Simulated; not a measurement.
According to plane-wave PAW r²SCAN, TiRh in the L1₀ or tetragonal B2 structure (P4/mmm) relaxes to a = 2.949 Å, c = 3.385 Å. Against the elements it lies at -0.79 eV/atom, with no fitted shifts.

Electronic character: metallic (no gap).

Measured, for comparison: ΔH_f (eV/atom) -0.77 [room temperature; 298 K; as given in Amanda Wang, Ryan Kingsbury, Matthew McDermott et al., Scientific Reports (2021), doi:10.1038/s41598-021-94550-5] against -0.79. The calculation is for a static lattice.

The workflow started from a Materials Project entry (that database holds measured and hypothetical structures alike); the Crystallography Open Database files this formula in space group No. 123, but the cells were not matched. Whether it is the stable phase at ambient conditions was not checked. The r²SCAN relaxation kept the symmetry of its start; whether a distortion lowers the energy is not shown. No spin polarisation was allowed. Axis ratios of metals converge slowly with the k-mesh, so a and c are less sure than the volume. The references are the lowest solids computed at this level, not always the standard phases. Spin–orbit coupling is left out wherever it is not named.

Potentials: the later of the program's two PAW sets.
